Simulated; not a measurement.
1T (CdI2-type) ZrS2, treated with PBE-D3(BJ) (PAW).

Settings: plane-wave cutoff 500 eV, 12×12×6 k mesh (along the axes of the cell as run), gaussian smearing 0.02 eV, scalar-relativistic PAW data made under PBE.

Computed at the level's own relaxed cell.

**Question.** What does this level give for the equilibrium volume per atom, lattice constant a and c axis length?

**Answer.** 
* **equilibrium volume per atom**: 21.81 Å³/atom
* **lattice constant a**: 3.635 Å
* **c axis length**: 5.720 Å

Measured, for comparison: lattice constant a 3.662 Å (temperature not stated, no zero-point or thermal correction; as tabulated in Björkman (2014), arXiv:1406.2436); lattice parameter c 5.805 Å (temperature not stated, zero-point anharmonic expansion removed (computed with revB86b-DF2); no thermal correction; as tabulated in Björkman (2014), arXiv:1406.2436). Computed (rounded) less measured: lattice constant a -0.7 %, lattice parameter c -1.5 %. A static lattice is as a rule a little smaller and stiffer than an uncorrected measurement, which narrows the difference in the lattice constant a and would widen misses of the other sign.

Computed values are for the static lattice.

Cost on a shared machine: roughly 50 core-seconds.
